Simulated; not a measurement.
# B2+ (doublet): the correlation ladder at distance B1–B2 = 3.796 Å, cc-pVTZ

How much of the correlation energy of B2+ (doublet) does each wave-function method recover here?

Method: cc-pVTZ, core rule «outside noble gas», up to 2 orbitals frozen; program: unnamed code, Gaussian basis.

Plan: UHF; CCSD(T) on ROHF; CCSD(T) on UHF; BCCD(T) on ROHF; CISD as a restricted active space (open shells left free, so some higher excitations enter); CCSDT(Q) on ROHF; CCSDT(Q) on UHF; CASSCF and MRCISD+Q, 3 electrons in 3 orbitals; CASSCF and NEVPT2, 3 electrons in 3 orbitals; CASSCF and MRCISD+Q, 5 electrons in 8 orbitals; CASSCF and NEVPT2, 5 electrons in 8 orbitals; Full CI.

16 further runs of the same task are left out: 13 that didn't finish, 3 set aside as unsound or not needed. Runs told in other sessions of the task aren't counted.

**1. The system**

The geometry derives from a PBE0/def2-TZVP stationary point (not a proven minimum). One bond is set to the value named and the two fragments are kept rigid.

2 atoms, charge 1, spin multiplicity 2.

Atoms are counted from 1 here; the program's logs count them from 0.

No contacts short enough for the rule that draws bonds.

In the tables R marks a restricted open-shell determinant and U an unrestricted one; 'pair' is the active space of 3 electrons in 3 orbitals; 'valence' is the active space of 5 electrons in 8 orbitals; energies count from the table's Hartree-Fock row.

**2. UHF**

in.yaml reads:

```yaml
crystal:
  periodic: [false, false, false]
  atoms:
    - {symbol: B, position_ang: [0.000000, 0.000000, 0.000000]}
    - {symbol: B, position_ang: [0.000000, 0.000000, 3.796000]}
basis:
  gaussian: {orbitals: cc-pVTZ}
total_charge: 1
magnetization: {spin_polarized: true, initial_magnetization: 1}
hamiltonian: {xc: hf}
output: {orbitals: {seedname: orbitals}}
```

On the command line:

```bash
dft run in.yaml --threads 1 --pin off --events-out ev --progress --plain --max-ram 2393MiB
```

Log:

```text
Functional definition: HF
  name "HF"
  cite "Fock, Z. Phys. 61, 126 (1930) doi:10.1007/BF01340294"
  parent pbe
  exchange = exact_x
  correlation = 0
506 factors; their error is unknown
mean field evaluation 1: about -1327.4700 eV, gradient 3.0e0 eV
mean field evaluation 2: about -1327.5949 eV, gradient 1.4e0 eV
mean field evaluation 4: about -1327.6537 eV, gradient 5.0e-1 eV
mean field evaluation 8: about -1327.6818 eV, gradient 7.1e-2 eV
mean field evaluation 16: about -1327.1253 eV, gradient 3.7e0 eV
mean field evaluation 32: about -1326.0529 eV, gradient 7.9e0 eV
mean field evaluation 64: about -1325.3035 eV, gradient 7.1e0 eV
mean field evaluation 96: about -1326.8837 eV, gradient 1.1e-1 eV
mean field -1327.68198795 eV, -48.7914131221 hartree, gradient 1.4e-5 eV, S^2 0.820118; 5 other end points of the search recorded, 0 dependent functions left out
reference -1327.68198795 eV, -48.7914131221 hartree; 5, 4 occupied and 55, 56 virtual orbitals, 506 factors
Total energy: -1327.68198795 eV, -48.7914131221 hartree
```

Run time: 0.82 s. Hardware: 1 thread of Arm Neoverse V1, shared host.

From the report: ⟨S²⟩ of the determinant 0.820 (pure doublet: 0.75).

**3. CCSD(T) on ROHF**

in.yaml reads:

```yaml
crystal:
  periodic: [false, false, false]
  atoms:
    - {symbol: B, position_ang: [0.000000, 0.000000, 0.000000]}
    - {symbol: B, position_ang: [0.000000, 0.000000, 3.796000]}
basis:
  gaussian: {orbitals: cc-pVTZ}
total_charge: 1
magnetization: {spin_polarized: false, initial_magnetization: 1}
correlation: {method: ccsd_t, electrons: outside_noble_gas}
output: {forces: true}
```

The command is unchanged.

Log, cut to the lines that bear on the results:

```text
Functional definition: HF
  name "HF"
  cite "Fock, Z. Phys. 61, 126 (1930) doi:10.1007/BF01340294"
  parent pbe
[...]
350 factors; integrals over basis functions are off by at most 1.2e-3 eV
[...]
mean field -1327.53148767 eV, -48.7858823388 hartree, gradient 3.7e-6 eV, S^2 0.750000; 15 other end points of the search recorded, 0 dependent functions left out
[...]
determinant -1327.53148767 eV, -48.7858823388 hartree, with singles and doubles -1331.19208551 eV, -48.9204068280 hartree
determinant -1326.83492519 eV, -48.7602841398 hartree, with singles and doubles -1330.54143106 eV, -48.8964957182 hartree
determinant -1326.51962168 eV, -48.7486969495 hartree, with singles and doubles -1330.26363821 eV, -48.8862870191 hartree
determinant -1326.15869971 eV, -48.7354333118 hartree, with singles and doubles -1329.93538025 eV, -48.8742237616 hartree
2 core orbitals not correlated: weight in the atoms' cores, before any rotation towards them, 1.000 or more for the frozen orbitals, at most 0.000 for the correlated occupied ones
reference -1327.53148767 eV, -48.7858823388 hartree; 3, 2 occupied and 55, 56 virtual orbitals, 350 factors
second order -2.42517140 eV of doubles, -0.04668869 eV of singles
cycle   1  -2.73843220 eV  change   -7.7e-1 eV  update   9.4e-2
[...]
cycle  21  -3.65237201 eV  change    6.6e-8 eV  update   5.3e-8
perturbative correction -0.08528113 eV, -0.0031340239 hartree
WARN: these amplitudes may be one of several solutions (largest doubles amplitude 0.07, level shift 5.47 eV)
[...]
Total energy: -1331.26914082 eV, -48.9232385585 hartree
Atom 0 at     0.000000     0.000000     0.000000 Å, force     0.000000     0.000000     0.624367 eV/Å
Atom 1 at     0.000000     0.000000     3.796000 Å, force     0.000000    -0.000000    -0.624367 eV/Å
Dipole moment:    -0.000000     0.000000     0.000000 e Å
```

It took 8.5 s on 1 thread of Arm Neoverse V1, shared host; peak memory 0.28 GiB.

From the report: correlation -3.7377 eV; T1 0.025; largest double amplitude 0.07. The report flags that the cluster equations may have other roots.

**4. CCSD(T) on UHF**

Edit in.yaml of step 3 so:

```diff
@@ -8,3 +8,3 @@
 total_charge: 1
-magnetization: {spin_polarized: false, initial_magnetization: 1}
+magnetization: {spin_polarized: true, initial_magnetization: 1}
 correlation: {method: ccsd_t, electrons: outside_noble_gas}
```

The command is unchanged.

Log, cut to the lines that bear on the results:

```text
Functional definition: HF
  name "HF"
  cite "Fock, Z. Phys. 61, 126 (1930) doi:10.1007/BF01340294"
  parent pbe
[...]
350 factors; integrals over basis functions are off by at most 1.2e-3 eV
[...]
mean field -1327.68198690 eV, -48.7914130835 hartree, gradient 9.0e-6 eV, S^2 0.820118; 14 other end points of the search recorded, 0 dependent functions left out
determinant -1327.68198690 eV, -48.7914130835 hartree, with singles and doubles -1331.20851575 eV, -48.9210106282 hartree
determinant -1326.88318948 eV, -48.7620578198 hartree, with singles and doubles -1330.54700174 eV, -48.8967004368 hartree
determinant -1326.57500331 eV, -48.7507321867 hartree, with singles and doubles -1330.26740828 eV, -48.8864255665 hartree
determinant -1326.21762085 eV, -48.7375986236 hartree, with singles and doubles -1329.93883534 eV, -48.8743507340 hartree
2 core orbitals not correlated: weight in the atoms' cores, before any rotation towards them, 1.000 or more for the frozen orbitals, at most 0.000 for the correlated occupied ones
reference -1327.68198690 eV, -48.7914130835 hartree; 3, 2 occupied and 55, 56 virtual orbitals, 350 factors
second order -2.27912024 eV of doubles, -0.00000000 eV of singles
cycle   1  -2.60310663 eV  change   -7.2e-1 eV  update   9.3e-2
[...]
cycle  19  -3.50566382 eV  change    1.9e-7 eV  update   9.1e-8
perturbative correction -0.08118060 eV, -0.0029833320 hartree
WARN: these amplitudes may be one of several solutions (largest doubles amplitude 0.07, level shift 4.51 eV)
[...]
Total energy: -1331.26883132 eV, -48.9232271846 hartree
Atom 0 at     0.000000     0.000000     0.000000 Å, force     0.000000    -0.000000     0.623804 eV/Å
Atom 1 at     0.000000     0.000000     3.796000 Å, force    -0.000000     0.000000    -0.623804 eV/Å
Dipole moment:    -0.000000     0.000000     0.000000 e Å
```

Run time: 8.5 s. Hardware: 1 thread of Arm Neoverse V1, shared host; peak memory 0.28 GiB.

From the report: ⟨S²⟩ of the determinant 0.820 (pure doublet: 0.75); correlation -3.5868 eV; T1 0.038; largest double amplitude 0.07. The report flags that the cluster equations may have other roots.

**5. BCCD(T) on ROHF**

in.yaml reads:

```yaml
crystal:
  periodic: [false, false, false]
  atoms:
    - {symbol: B, position_ang: [0.000000, 0.000000, 0.000000]}
    - {symbol: B, position_ang: [0.000000, 0.000000, 3.796000]}
basis:
  gaussian: {orbitals: cc-pVTZ}
total_charge: 1
magnetization: {spin_polarized: false, initial_magnetization: 1}
correlation: {method: bccd_t, electrons: outside_noble_gas}
```

The command is unchanged.

Log, cut to the lines that bear on the results:

```text
Functional definition: HF
  name "HF"
  cite "Fock, Z. Phys. 61, 126 (1930) doi:10.1007/BF01340294"
  parent pbe
[...]
350 factors; integrals over basis functions are off by at most 1.2e-3 eV
[...]
mean field -1327.53148767 eV, -48.7858823388 hartree, gradient 3.7e-6 eV, S^2 0.750000; 15 other end points of the search recorded, 0 dependent functions left out
[...]
determinant -1327.53148767 eV, -48.7858823388 hartree, with singles and doubles -1331.19208551 eV, -48.9204068280 hartree
determinant -1326.83492519 eV, -48.7602841398 hartree, with singles and doubles -1330.54143106 eV, -48.8964957182 hartree
determinant -1326.51962168 eV, -48.7486969495 hartree, with singles and doubles -1330.26363821 eV, -48.8862870191 hartree
determinant -1326.15869971 eV, -48.7354333118 hartree, with singles and doubles -1329.93538025 eV, -48.8742237616 hartree
2 core orbitals not correlated: weight in the atoms' cores, before any rotation towards them, 1.000 or more for the frozen orbitals, at most 0.000 for the correlated occupied ones
reference -1327.53148767 eV, -48.7858823388 hartree; 3, 2 occupied and 55, 56 virtual orbitals, 350 factors
second order -2.42517140 eV of doubles, -0.04668869 eV of singles
cycle   1  -2.75268162 eV  change   -7.8e-1 eV  update   9.4e-2
[...]
cycle  14  -3.65377958 eV  change    6.4e-8 eV  update   1.4e-6
perturbative correction -0.08337540 eV, -0.0030639896 hartree
WARN: these amplitudes may be one of several solutions (largest doubles amplitude 0.07, level shift 5.47 eV)
Total energy: -1331.26864266 eV, -48.9232202514 hartree
```

Run time: 4.8 s. Hardware: 1 thread of Arm Neoverse V1, shared host.

From the report: correlation -3.7372 eV; largest double amplitude 0.07. The report flags that the cluster equations may have other roots.

**6. CISD as a restricted active space (open shells left free, so some higher excitations enter)**

Edit in.yaml of step 5 so:

```diff
@@ -9,2 +9,2 @@
 magnetization: {spin_polarized: false, initial_magnetization: 1}
-correlation: {method: bccd_t, electrons: outside_noble_gas}
+correlation: {active_space: {ras: {orbitals: [2, 1, 55], electrons: 5, max_holes: 2, max_particles: 2}, fixed_orbitals: true}}
```

The command is unchanged.

Log:

```text
Functional definition: HF
  name "HF"
  cite "Fock, Z. Phys. 61, 126 (1930) doi:10.1007/BF01340294"
  parent pbe
  exchange = exact_x
  correlation = 0
350 factors; integrals over basis functions are off by at most 1.2e-3 eV
mean field evaluation 1: about -1327.4765 eV, gradient 1.9e0 eV
mean field evaluation 2: about -1327.4767 eV, gradient 1.9e0 eV
mean field evaluation 4: about -1327.5310 eV, gradient 2.1e-1 eV
mean field evaluation 8: about -1327.5315 eV, gradient 2.5e-6 eV
mean field evaluation 16: about -1326.8349 eV, gradient 2.1e-6 eV
mean field evaluation 32: about -1327.0034 eV, gradient 2.5e-1 eV
mean field evaluation 64: about -1327.4329 eV, gradient 1.2e0 eV
mean field evaluation 96: about -1326.8349 eV, gradient 5.4e-2 eV
mean field -1327.53148767 eV, -48.7858823388 hartree, gradient 3.7e-6 eV, S^2 0.750000; 14 other end points of the search recorded, 0 dependent functions left out
reference -1327.53148767 eV, -48.7858823388 hartree; 5, 4 occupied and 55, 56 virtual orbitals, 350 factors
state -1330.95858813 eV, -48.9118259575 hartree
Total energy: -1330.95858813 eV, -48.9118259575 hartree
```

It took 1.9 s on 1 thread of Arm Neoverse V1, shared host.

From the report: 4,824 determinants.

**7. CCSDT(Q) on ROHF**

Edit in.yaml of step 6 so:

```diff
@@ -9,2 +9,2 @@
 magnetization: {spin_polarized: false, initial_magnetization: 1}
-correlation: {active_space: {ras: {orbitals: [2, 1, 55], electrons: 5, max_holes: 2, max_particles: 2}, fixed_orbitals: true}}
+correlation: {method: ccsdt_q, electrons: outside_noble_gas}
```

Same command.

Log, cut to the lines that bear on the results:

```text
Functional definition: HF
  name "HF"
  cite "Fock, Z. Phys. 61, 126 (1930) doi:10.1007/BF01340294"
  parent pbe
[...]
635 factors; integrals over basis functions are off by at most 1.7e-7 eV
[...]
mean field -1327.53148948 eV, -48.7858824053 hartree, gradient 7.3e-6 eV, S^2 0.750000; 16 other end points of the search recorded, 0 dependent functions left out
[...]
determinant -1327.53148948 eV, -48.7858824053 hartree, with singles and doubles -1331.19210239 eV, -48.9204074483 hartree
determinant -1326.83492785 eV, -48.7602842375 hartree, with singles and doubles -1330.54144747 eV, -48.8964963211 hartree
determinant -1326.51962544 eV, -48.7486970875 hartree, with singles and doubles -1330.26365606 eV, -48.8862876751 hartree
determinant -1326.15870263 eV, -48.7354334190 hartree, with singles and doubles -1329.93539556 eV, -48.8742243242 hartree
2 core orbitals not correlated: weight in the atoms' cores, before any rotation towards them, 1.000 or more for the frozen orbitals, at most 0.000 for the correlated occupied ones
reference -1327.53148948 eV, -48.7858824053 hartree; 3, 2 occupied and 55, 56 virtual orbitals, 635 factors
second order -2.42519508 eV of doubles, -0.04668897 eV of singles
cycle   1  -2.73844769 eV  change   -7.7e-1 eV  update   9.5e-2
[...]
cycle  20  -3.76063487 eV  change   -3.3e-8 eV  update   1.3e-7
perturbative correction -0.00206273 eV, -0.0000758038 hartree
WARN: these amplitudes may be one of several solutions (largest doubles amplitude 0.08, level shift 5.47 eV)
Total energy: -1331.29418708 eV, -48.9241589916 hartree
```

Run time: 36 s. Hardware: 1 thread of Arm Neoverse V1, shared host; peak memory 0.37 GiB.

From the report: correlation -3.7627 eV; T1 0.025; largest double amplitude 0.08. The report flags that the cluster equations may have other roots.

**8. CCSDT(Q) on UHF**

Edit in.yaml of step 7 so:

```diff
@@ -8,3 +8,3 @@
 total_charge: 1
-magnetization: {spin_polarized: false, initial_magnetization: 1}
+magnetization: {spin_polarized: true, initial_magnetization: 1}
 correlation: {method: ccsdt_q, electrons: outside_noble_gas}
```

Same command.

Log, cut to the lines that bear on the results:

```text
Functional definition: HF
  name "HF"
  cite "Fock, Z. Phys. 61, 126 (1930) doi:10.1007/BF01340294"
  parent pbe
[...]
635 factors; integrals over basis functions are off by at most 1.7e-7 eV
[...]
mean field -1327.68198925 eV, -48.7914131696 hartree, gradient 1.3e-6 eV, S^2 0.820118; 14 other end points of the search recorded, 0 dependent functions left out
determinant -1327.68198925 eV, -48.7914131696 hartree, with singles and doubles -1331.20853327 eV, -48.9210112721 hartree
determinant -1326.88319224 eV, -48.7620579212 hartree, with singles and doubles -1330.54701751 eV, -48.8967010162 hartree
determinant -1326.57500710 eV, -48.7507323262 hartree, with singles and doubles -1330.26742961 eV, -48.8864263505 hartree
determinant -1326.21762423 eV, -48.7375987479 hartree, with singles and doubles -1329.93885175 eV, -48.8743513367 hartree
2 core orbitals not correlated: weight in the atoms' cores, before any rotation towards them, 1.000 or more for the frozen orbitals, at most 0.000 for the correlated occupied ones
reference -1327.68198925 eV, -48.7914131696 hartree; 3, 2 occupied and 55, 56 virtual orbitals, 635 factors
second order -2.27914235 eV of doubles, -0.00000000 eV of singles
cycle   1  -2.60312081 eV  change   -7.2e-1 eV  update   9.4e-2
[...]
cycle  20  -3.61008184 eV  change   -3.8e-8 eV  update   1.8e-7
perturbative correction -0.00220514 eV, -0.0000810372 hartree
WARN: these amplitudes may be one of several solutions (largest doubles amplitude 0.08, level shift 4.51 eV)
Total energy: -1331.29427622 eV, -48.9241622675 hartree
```

Wall time 34 s (1 thread of Arm Neoverse V1, shared host); peak memory 0.37 GiB.

From the report: ⟨S²⟩ of the determinant 0.820 (pure doublet: 0.75); correlation -3.6123 eV; T1 0.040; largest double amplitude 0.08. The report flags that the cluster equations may have other roots.

**9. CASSCF and MRCISD+Q, 3 electrons in 3 orbitals**

in.yaml reads:

```yaml
crystal:
  periodic: [false, false, false]
  atoms:
    - {symbol: B, position_ang: [0.000000, 0.000000, 0.000000]}
    - {symbol: B, position_ang: [0.000000, 0.000000, 3.796000]}
basis:
  gaussian: {orbitals: cc-pVTZ}
total_charge: 1
magnetization: {spin_polarized: false, initial_magnetization: 1}
correlation: {method: fic_mrcisd_q, electrons: outside_noble_gas, active_space: {window: {electrons: 3, orbitals: 3}}}
```

The command is unchanged.

Log, cut to the lines that bear on the results:

```text
Functional definition: HF
  name "HF"
  cite "Fock, Z. Phys. 61, 126 (1930) doi:10.1007/BF01340294"
  parent pbe
[...]
350 factors; integrals over basis functions are off by at most 1.2e-3 eV
[...]
mean field -1327.53148767 eV, -48.7858823388 hartree, gradient 3.7e-6 eV, S^2 0.750000; 14 other end points of the search recorded, 0 dependent functions left out
reference -1327.53148767 eV, -48.7858823388 hartree; 5, 4 occupied and 55, 56 virtual orbitals, 350 factors
state -1328.12791511 eV, -48.8078006427 hartree
contracted CI cycle   1: correlation 0.00000000 eV, 0.0000000000 hartree, residual 1.04e1 eV
contracted CI cycle   2: correlation -2.54769977 eV, -0.0936262397 hartree, residual 3.48e0 eV
contracted CI cycle   3: correlation -2.82261719 eV, -0.1037292685 hartree, residual 1.24e0 eV
contracted CI cycle   4: correlation -2.85658695 eV, -0.1049776341 hartree, residual 5.82e-1 eV
[...]
contracted CI cycle   6: correlation -2.86533465 eV, -0.1052991061 hartree, residual 1.04e-1 eV
contracted CI cycle   7: correlation -2.86559428 eV, -0.1053086474 hartree, residual 5.62e-2 eV
contracted CI cycle   8: correlation -2.86567208 eV, -0.1053115065 hartree, residual 2.91e-2 eV
contracted CI cycle   9: correlation -2.86569757 eV, -0.1053124432 hartree, residual 1.71e-2 eV
contracted CI cycle  10: correlation -2.86570503 eV, -0.1053127174 hartree, residual 8.44e-3 eV
contracted CI cycle  11: correlation -2.86570645 eV, -0.1053127698 hartree, residual 3.31e-3 eV
contracted CI cycle  12: correlation -2.86570671 eV, -0.1053127792 hartree, residual 1.46e-3 eV
contracted CI cycle  13: correlation -2.86570676 eV, -0.1053127810 hartree, residual 6.67e-4 eV
contracted CI cycle  14: correlation -2.86570677 eV, -0.1053127814 hartree, residual 2.61e-4 eV
state -1328.12791511 eV, -48.8078006427 hartree; corrected -1331.35538496 eV, -48.9264079722 hartree
Total energy: -1331.35538496 eV, -48.9264079722 hartree
```

Run time: 2.3 s. Hardware: 1 thread of Arm Neoverse V1, shared host.

From the report: 4 determinants; active occupations 1.92, 1.00, 0.08.

**10. CASSCF and NEVPT2, 3 electrons in 3 orbitals**

Edit in.yaml of step 9 so:

```diff
@@ -9,2 +9,2 @@
 magnetization: {spin_polarized: false, initial_magnetization: 1}
-correlation: {method: fic_mrcisd_q, electrons: outside_noble_gas, active_space: {window: {electrons: 3, orbitals: 3}}}
+correlation: {method: sc_nevpt2, electrons: outside_noble_gas, active_space: {window: {electrons: 3, orbitals: 3}}}
```

Launched as before.

Log, cut to the lines that bear on the results:

```text
Functional definition: HF
  name "HF"
  cite "Fock, Z. Phys. 61, 126 (1930) doi:10.1007/BF01340294"
  parent pbe
[...]
350 factors; integrals over basis functions are off by at most 1.2e-3 eV
[...]
mean field -1327.53148767 eV, -48.7858823388 hartree, gradient 3.7e-6 eV, S^2 0.750000; 14 other end points of the search recorded, 0 dependent functions left out
reference -1327.53148767 eV, -48.7858823388 hartree; 5, 4 occupied and 55, 56 virtual orbitals, 350 factors
state -1328.12791511 eV, -48.8078006427 hartree
state -1328.12791511 eV, -48.8078006427 hartree; corrected -1330.03448680 eV, -48.8778658600 hartree
Total energy: -1330.03448680 eV, -48.8778658600 hartree
```

Run time: 1.9 s. Hardware: 1 thread of Arm Neoverse V1, shared host.

From the report: 4 determinants; active occupations 1.92, 1.00, 0.08.

**11. CASSCF and MRCISD+Q, 5 electrons in 8 orbitals**

Edit in.yaml of step 10 so:

```diff
@@ -9,2 +9,2 @@
 magnetization: {spin_polarized: false, initial_magnetization: 1}
-correlation: {method: sc_nevpt2, electrons: outside_noble_gas, active_space: {window: {electrons: 3, orbitals: 3}}}
+correlation: {method: fic_mrcisd_q, electrons: outside_noble_gas, active_space: {window: {electrons: 5, orbitals: 8}, shells: [{species: B, l: s, shell: 2}, {species: B, l: p, shell: 2}]}}
```

Launched as before.

Log, cut to the lines that bear on the results:

```text
Functional definition: HF
  name "HF"
  cite "Fock, Z. Phys. 61, 126 (1930) doi:10.1007/BF01340294"
  parent pbe
[...]
635 factors; integrals over basis functions are off by at most 1.7e-7 eV
[...]
mean field -1327.53148948 eV, -48.7858824053 hartree, gradient 7.3e-6 eV, S^2 0.750000; 15 other end points of the search recorded, 0 dependent functions left out
reference -1327.53148948 eV, -48.7858824053 hartree; 5, 4 occupied and 55, 56 virtual orbitals, 635 factors
state -1330.03261779 eV, -48.8777971753 hartree
contracted CI cycle   1: correlation 0.00000000 eV, 0.0000000000 hartree, residual 7.67e0 eV
contracted CI cycle   2: correlation -1.15457639 eV, -0.0424298997 hartree, residual 1.94e0 eV
contracted CI cycle   3: correlation -1.22577361 eV, -0.0450463493 hartree, residual 4.67e-1 eV
contracted CI cycle   4: correlation -1.22930043 eV, -0.0451759576 hartree, residual 1.21e-1 eV
contracted CI cycle   5: correlation -1.22954365 eV, -0.0451848957 hartree, residual 3.75e-2 eV
contracted CI cycle   6: correlation -1.22956726 eV, -0.0451857635 hartree, residual 9.54e-3 eV
contracted CI cycle   7: correlation -1.22956878 eV, -0.0451858191 hartree, residual 2.54e-3 eV
contracted CI cycle   8: correlation -1.22956888 eV, -0.0451858227 hartree, residual 6.30e-4 eV
state -1330.03261779 eV, -48.8777971753 hartree; corrected -1331.30924371 eV, -48.9247123123 hartree
Total energy: -1331.30924371 eV, -48.9247123123 hartree
Checks for a lower state left out: starts, orbital_swaps
```

Wall time 3 s (1 thread of Arm Neoverse V1, shared host).

From the report: 192 determinants; active occupations 1.87, 1.86, 1.00, 0.06, 0.06, 0.06, 0.06, 0.04.

(Part 1 of 2 ends here.)
